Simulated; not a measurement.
**The cluster C₃Si: single points with varied inputs**

Aim: run the cluster C₃Si under a spread of inputs, and see what each costs and gives.

Method: the settings change from run to run; program: unnamed code, Gaussian basis.

**1. The molecule**

An earlier PBE-D4 in a triple-zeta def2 set relaxation fixed the geometry.

4 atoms, charge 0, spin multiplicity 1.

Atoms are counted from 1 here; the program's logs count them from 0.

Bond lengths: Si1–C2 1.854 Å, Si1–C3 1.854 Å, C2–C3 1.486 Å, C2–C4 1.443 Å, C3–C4 1.443 Å. Angles: C2–Si1–C3 47.3°, Si1–C2–C3 66.4°, Si1–C2–C4 125.4°, C3–C2–C4 59.0°, Si1–C3–C2 66.4°, Si1–C3–C4 125.4°, C2–C3–C4 59.0°, C2–C4–C3 62.0°.

**2. PBE-QIDH/STO-3G**

The input, in.yaml:

```yaml
crystal:
  periodic: [false, false, false]
  atoms:
    - {symbol: Si, position_ang: [-0.107626, -1.570486, -0.163316]}
    - {symbol: C, position_ang: [0.444723, 0.022759, 0.606140]}
    - {symbol: C, position_ang: [-0.428865, 0.206230, -0.582449]}
    - {symbol: C, position_ang: [0.091768, 1.341497, 0.139625]}
basis:
  gaussian: {orbitals: STO-3G}
hamiltonian: {xc: {name: PBE-QIDH}}
output: {forces: true}
```

Command:

```
$ dft run in.yaml --threads 4 --pin off --events-out ev --progress --plain --max-ram 3916MiB
```

The program printed:

```text
Functional definition: PBE-QIDH
  name "PBE-QIDH"
  cite "Brémond, Sancho-García, Pérez-Jiménez & Adamo, J. Chem. Phys. 141, 031101 (2014) doi:10.1063/1.4890314"
  cite "Perdew, Burke & Ernzerhof, Phys. Rev. Lett. 77, 3865 (1996) doi:10.1103/PhysRevLett.77.3865"
  parameter a = 3^(-1/3)
  parameter c = 1/3
  exchange = (1 - a)*pbe_x + a*exact_x
  correlation = (1 - c)*pbe_c + c*(mp2_os + mp2_ss)
305 factors; integrals over basis functions are off by at most 4.5e-5 eV
mean field evaluation 1: about -10834.3799 eV, gradient 1.6e1 eV
mean field evaluation 2: about -10834.4084 eV, gradient 1.6e1 eV
mean field evaluation 4: about -10835.5802 eV, gradient 1.2e0 eV
mean field evaluation 8: about -10835.5903 eV, gradient 2.0e-2 eV
mean field evaluation 16: about -10835.5903 eV, gradient 8.6e-6 eV
mean field -10835.59027653 eV, -398.2005980355 hartree, gradient 8.6e-6 eV, S^2 0.000000; 0 other end points of the search recorded, 0 dependent functions left out
8 core orbitals not correlated: weight in the atoms' cores, before any rotation towards them, 1.000 or more for the frozen orbitals, at most 0.000 for the correlated occupied ones
reference -10835.59028060 eV, -398.2005981851 hartree; 8, 8 occupied and 8, 8 virtual orbitals, 305 factors
second order -7.48622467 eV of doubles, -0.00000000 eV of singles
the calculation of the forces begins
Total energy: -10838.08568882 eV, -398.2923027459 hartree
Atom 0 at    -0.107626    -1.570486    -0.163316 Å, force     0.055319     0.803207     0.083324 eV/Å
Atom 1 at     0.444723     0.022759     0.606140 Å, force     0.716476    -1.797878     0.957475 eV/Å
Atom 2 at    -0.428865     0.206230    -0.582449 Å, force    -0.939168    -1.450162    -1.295166 eV/Å
Atom 3 at     0.091768     1.341497     0.139625 Å, force     0.167374     2.444833     0.254367 eV/Å
Dipole moment:    -0.062115    -0.907414    -0.094415 e Å
```

Wall time 0.45 s (4 threads of Arm Neoverse V2, shared host).

Largest force 2.464 eV/Å, dipole 4.39 D.

**3. PBE0/def2-SVP**

This run has atoms shaken by 0.15 Å.

The input, in.yaml:

```yaml
crystal:
  periodic: [false, false, false]
  atoms:
    - {symbol: Si, position_ang: [-0.129635, -1.645031, -0.210177]}
    - {symbol: C, position_ang: [0.681064, -0.052710, 0.534183]}
    - {symbol: C, position_ang: [-0.288546, 0.242958, -0.801538]}
    - {symbol: C, position_ang: [0.023378, 1.106678, -0.057062]}
basis:
  gaussian: {orbitals: def2-SVP}
hamiltonian: {xc: {name: PBE0}}
output: {forces: true}
```

Same command.

The program printed (excerpt; [...] marks lines left out):

```text
Functional definition: PBE0
  name "PBE0"
  cite "Adamo & Barone, J. Chem. Phys. 110, 6158 (1999) doi:10.1063/1.478522"
  cite "Perdew, Burke & Ernzerhof, Phys. Rev. Lett. 77, 3865 (1996) doi:10.1103/PhysRevLett.77.3865"
  parent pbe
[...]
605 factors; integrals over basis functions are off by at most 7.5e-4 eV
[...]
mean field -10967.07395075 eV, -403.0325339404 hartree, gradient 1.9e-5 eV, S^2 0.000000; 2 other end points of the search recorded, 0 dependent functions left out
[...]
reference -10967.07396768 eV, -403.0325345625 hartree; 16, 16 occupied and 44, 44 virtual orbitals, 605 factors
Total energy: -10967.07396768 eV, -403.0325345625 hartree
Atom 0 at    -0.129635    -1.645031    -0.210177 Å, force    -0.112081     1.317163    -0.645679 eV/Å
Atom 1 at     0.681064    -0.052710     0.534183 Å, force    -1.315993    -0.363445    -1.884373 eV/Å
Atom 2 at    -0.288546     0.242958    -0.801538 Å, force    -2.446687   -14.067499    -7.056573 eV/Å
Atom 3 at     0.023378     1.106678    -0.057062 Å, force     3.874762    13.113781     9.586626 eV/Å
Dipole moment:     0.028058    -0.794755    -0.187804 e Å
```

It took 0.55 s on 4 threads of Arm Neoverse V2, shared host.

Largest force 16.700 eV/Å, dipole 3.92 D.

**4. rPW86-PBE/cc-pVTZ**

Options: a point charge of 1.00 e beside it, D3(BJ) dispersion.

The input, in.yaml:

```yaml
crystal:
  periodic: [false, false, false]
  atoms:
    - {symbol: Si, position_ang: [-0.107626, -1.570486, -0.163316]}
    - {symbol: C, position_ang: [0.444723, 0.022759, 0.606140]}
    - {symbol: C, position_ang: [-0.428865, 0.206230, -0.582449]}
    - {symbol: C, position_ang: [0.091768, 1.341497, 0.139625]}
basis:
  gaussian: {orbitals: cc-pVTZ, point_charges: [{charge: 1.00, position_ang: [3.788, -0.039, -0.148]}]}
hamiltonian: {xc: {name: rPW86-PBE}, dispersion: d3bj}
scf: {omitted_lower_state_checks: [starts]}
```

Launched as before.

The program printed:

```text
Functional definition: rPW86-PBE
  name "rPW86-PBE"
  cite "Murray, Lee & Langreth, J. Chem. Theory Comput. 5, 2754 (2009) doi:10.1021/ct900365q"
  cite "Perdew, Burke & Ernzerhof, Phys. Rev. Lett. 77, 3865 (1996) doi:10.1103/PhysRevLett.77.3865"
  parent pbe
  exchange = rpw86_x
  correlation = pbe_c
these checks for a lower state are left out or cut short: starts
767 factors; their error is unknown
mean field evaluation 1: about -10989.1961 eV, gradient 5.5e1 eV
mean field evaluation 2: about -10909.6290 eV, gradient 1.5e2 eV
mean field evaluation 4: about -10995.4745 eV, gradient 2.9e1 eV
mean field evaluation 8: about -10997.9931 eV, gradient 5.9e-1 eV
mean field evaluation 16: about -10997.9624 eV, gradient 2.1e-4 eV
mean field -10997.96244884 eV, -404.1676653081 hartree, gradient 2.1e-5 eV, S^2 0.000000; 0 other end points of the search recorded, 0 dependent functions left out
reference -10997.96252887 eV, -404.1676682491 hartree; 16, 16 occupied and 108, 108 virtual orbitals, 767 factors
Total energy: -10998.06101662 eV, -404.1712876075 hartree
Checks for a lower state left out: starts
```

It took 1.4 s on 4 threads of Arm Neoverse V2, shared host.

**5. B3LYP5/x2c-TZVPPall**

This run has the search for lower states set to off.

The input, in.yaml:

```yaml
crystal:
  periodic: [false, false, false]
  atoms:
    - {symbol: Si, position_ang: [-0.107626, -1.570486, -0.163316]}
    - {symbol: C, position_ang: [0.444723, 0.022759, 0.606140]}
    - {symbol: C, position_ang: [-0.428865, 0.206230, -0.582449]}
    - {symbol: C, position_ang: [0.091768, 1.341497, 0.139625]}
basis:
  gaussian: {orbitals: x2c-TZVPPall}
hamiltonian: {xc: {name: B3LYP5}}
scf: {lower_state_search: off}
output: {forces: true}
```

The command is unchanged.

The program printed (excerpt; [...] marks lines left out):

```text
Functional definition: B3LYP5
  name "B3LYP5"
  cite "Stephens, Devlin, Chabalowski & Frisch, J. Phys. Chem. 98, 11623 (1994) doi:10.1021/j100096a001"
  cite "Becke, Phys. Rev. A 38, 3098 (1988) doi:10.1103/PhysRevA.38.3098"
  cite "Lee, Yang & Parr, Phys. Rev. B 37, 785 (1988) doi:10.1103/PhysRevB.37.785"
  cite "Vosko, Wilk & Nusair, Can. J. Phys. 58, 1200 (1980) doi:10.1139/p80-159"
[...]
842 factors; their error is unknown
[...]
mean field -10997.75288584 eV, -404.1599640098 hartree, gradient 4.6e-6 eV, S^2 0.000000; 0 other end points of the search recorded, 0 dependent functions left out
[...]
reference -10997.75309567 eV, -404.1599717212 hartree; 16, 16 occupied and 119, 119 virtual orbitals, 842 factors
Total energy: -10997.75309567 eV, -404.1599717212 hartree
Relativity: scalar
Atom 0 at    -0.107626    -1.570486    -0.163316 Å, force     0.028914     0.418669     0.043375 eV/Å
Atom 1 at     0.444723     0.022759     0.606140 Å, force    -0.353021     0.185392    -0.478477 eV/Å
Atom 2 at    -0.428865     0.206230    -0.582449 Å, force     0.367434     0.034083     0.501762 eV/Å
Atom 3 at     0.091768     1.341497     0.139625 Å, force    -0.043327    -0.638144    -0.066659 eV/Å
Dipole moment:    -0.059927    -0.875764    -0.091137 e Å
Checks for a lower state left out: stability, starts, cluster_reference, orbital_swaps, neighbouring_geometries, increment
```

It took 0.85 s on 4 threads of Arm Neoverse V2, shared host.

Largest force 0.643 eV/Å, dipole 4.24 D.

**6. The runs in one table**

| level | charge | multiplicity | geometry | functions | energy (eV) | time |
| --- | --- | --- | --- | --- | --- | --- |
| PBE-QIDH/STO-3G | 0 | 1 | relaxed | 24 | -10838.086 | 0.45 s |
| PBE0/def2-SVP | 0 | 1 | shaken | 60 | -10967.074 | 0.55 s |
| rPW86-PBE/cc-pVTZ | 0 | 1 | relaxed, point charge | 124 | -10998.061 | 1.4 s |
| B3LYP5/x2c-TZVPPall | 0 | 1 | relaxed | 135 | -10997.753 | 0.85 s |

**7. Outcome**

| quantity | value |
| --- | --- |
| runs | 4 |
| quickest | PBE-QIDH/STO-3G, 0.45 s |
| slowest | rPW86-PBE/cc-pVTZ, 1.4 s |
| spread of total energies, same state and geometry | 159.7 eV |
| dipole, same state and geometry | 4.24 to 4.39 D |

In words: rPW86-PBE/cc-pVTZ took 3 times as long as PBE-QIDH/STO-3G. The jobs differ in tasks and options as well as level. Total energies at one charge and spin differ by 160 eV between levels, so only differences within one level mean anything. Some of these runs are scalar-relativistic and others not, which shifts the totals of all-electron atoms past neon by several eV an atom and more; core potentials, where a basis has them, take the core out of the total altogether. At the PBE-D4/def2-TZVP geometry and in the same state, the sound runs without point charges leave forces up to 2.46 eV/Å (PBE-QIDH/STO-3G), against 16.7 eV/Å where the atoms were moved.
